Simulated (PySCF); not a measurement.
# [BH2F2]− (SMILES F[BH2-]F): an attempt with PySCF

Aim: the charge distribution of [BH2F2]−.

The calculation is run with PySCF 2.14.0.

## 1. The molecule

[BH2F2]− has 5 atoms, charge -1, and is taken as a singlet. As SMILES, `F[BH2-]F`. Geometry: embedded from SMILES.

Bond lengths: F1–B2 1.454 Å, B2–F3 1.454 Å, B2–H4 1.191 Å, B2–H5 1.191 Å. Angles: F1–B2–F3 109.5°, F1–B2–H4 109.5°, F1–B2–H5 109.5°, F3–B2–H4 109.5°, F3–B2–H5 109.5°, H4–B2–H5 109.5°.

## 2. The input as written

File input.py:

```python
import numpy
from pyscf import gto, scf, lo, solvent
from rdkit import Chem
from rdkit.Chem import AllChem

rd = Chem.AddHs(Chem.MolFromSmiles('F[BH2-]F'))
AllChem.EmbedMolecule(rd, randomSeed=647)
if AllChem.MMFFOptimizeMolecule(rd) < 0:
    AllChem.UFFOptimizeMolecule(rd)
xyz = rd.GetConformer().GetPositions()
geom = [(a.GetSymbol(), tuple(x)) for a, x in zip(rd.GetAtoms(), xyz)]
for s, x in geom:
    print('%-2s %12.6f %12.6f %12.6f' % (s, *x))

mol = gto.M(
    atom=geom,
    max_memory=1860,
    cart=True,
    verbose=4,
    basis='def2-tzvppd',
    symmetry=True,
    charge=-1,
)

hf = mol.RHF()
hf = hf.density_fit(auxbasis='aug-cc-pvtz-jkfit')
hf = hf.ddCOSMO()
hf.with_solvent.eps = 4.7113  # chloroform
hf.damp = 0.2
hf.diis_start_cycle = 5
hf.kernel()

e_tot = hf.e_tot
print('Final energy', e_tot)
hf.analyze()
quad = hf.quad_moment()
occ = hf.mo_coeff[:, hf.mo_occ > 0]
iaos = lo.vec_lowdin(lo.iao.iao(mol, occ), hf.get_ovlp())
c = iaos.T @ hf.get_ovlp() @ occ
pop_iao, q_iao = scf.hf.mulliken_pop(lo.iao.reference_mol(mol), (c * hf.mo_occ[hf.mo_occ > 0]) @ c.T, numpy.eye(c.shape[0]), verbose=0)
print('IAO charges', numpy.round(q_iao, 4))
```

The run is started by

```
$ OMP_NUM_THREADS=1 python input.py
```

Output:

```text
F      1.253990     0.659233    -0.091830
B     -0.005625    -0.060055     0.006654
F     -1.109629     0.882045    -0.078949
H     -0.084598    -0.846296    -0.884603
H     -0.054139    -0.634928     1.048728

PySCF version 2.14.0

[INPUT] num. atoms = 5
[INPUT] num. electrons = 26
[INPUT] charge = -1
[INPUT] spin (= nelec alpha-beta = 2S) = 0
[INPUT] symmetry True subgroup None
[INPUT] Mole.unit = angstrom
[INPUT] Cartesian GTO integrals (6d 10f)
[INPUT] Symbol           X                Y                Z      unit          X                Y                Z       unit  Magmom
[INPUT]  1 F      1.253990156578   0.659233298843  -0.091830318852 AA    2.369697958834   1.245770387007  -0.173534152563 Bohr   0.0
[INPUT]  2 B     -0.005624932780  -0.060054855941   0.006654262498 AA   -0.010629582423  -0.113487230179   0.012574733683 Bohr   0.0
[INPUT]  3 F     -1.109628813922   0.882045130752  -0.078949119341 AA   -2.096894558239   1.666823726628  -0.149192213330 Bohr   0.0
[INPUT]  4 H     -0.084597833942  -0.846295636192  -0.884603260839 AA   -0.159866736881  -1.599266972817  -1.671657891884 Bohr   0.0
[INPUT]  5 H     -0.054138575934  -0.634927937462   1.048728436535 AA   -0.102307081290  -1.199839910639   1.981809524094 Bohr   0.0

nuclear repulsion = 64.3269306069044
point group symmetry = C2v
symmetry origin: [ 0.08559636  0.91387216 -0.10126048]
symmetry axis x: [ 0.99557158 -0.09384979 -0.00542573]
symmetry axis y: [0.01566066 0.10866704 0.99395484]
symmetry axis z: [-0.09269286 -0.98963816  0.10965556]
num. orbitals of irrep A1 = 66
num. orbitals of irrep A2 = 23
num. orbitals of irrep B1 = 46
num. orbitals of irrep B2 = 36
number of shells = 55
number of NR pGTOs = 220
number of NR cGTOs = 171
basis = def2-tzvppd
ecp = {}

******** <class 'pyscf.solvent._attach_solvent.ddCOSMODFSymAdaptedRHF'> ********
method = ddCOSMODFSymAdaptedRHF
initial guess = minao
damping factor = 0.2
level_shift factor = 0
DIIS = <class 'pyscf.scf.diis.CDIIS'>
diis_start_cycle = 5
diis_space = 8
diis_damp = 0
SCF conv_tol = 1e-09
SCF conv_tol_grad = None
SCF max_cycles = 50
direct_scf = False
******** <class 'pyscf.solvent.ddcosmo.ddCOSMO'> ********
lebedev_order = 17 (110 grids per sphere)
lmax = 6
eta = 0.1
eps = 4.7113
frozen = False
equilibrium_solvation = False
radial grids:
    Treutler-Ahlrichs [JCP 102, 346 (1995); DOI:10.1063/1.469408] (M4) radial grids

becke partition: Becke, JCP 88, 2547 (1988); DOI:10.1063/1.454033
pruning grids: <function nwchem_prune>
grids dens level: 3
symmetrized grids: True
atomic radii adjust function: <function treutler_atomic_radii_adjust>
Freeze 0 electrons in irreps []
    26 free electrons in irreps A1 A2 B1 B2
Set gradient conv threshold to 3.16228e-05
Initial guess from minao.
******** <class 'pyscf.df.df.DF'> ********
auxbasis = aug-cc-pvtz-jkfit
tot grids = 62186
RuntimeError: Cartesian orbitals for mol and spherical orbitals for auxmol not supported
```

Wall time 1.9 s (1 thread of Intel Xeon Platinum 8175M at 2.50GHz (Skylake/Cascade Lake), shared host); peak memory 0.28 GiB.

## 3. Reading the log

The input was rejected.

The log says `RuntimeError: Cartesian orbitals for mol and spherical orbitals for auxmol not supported`. As typed, the program can't run this.
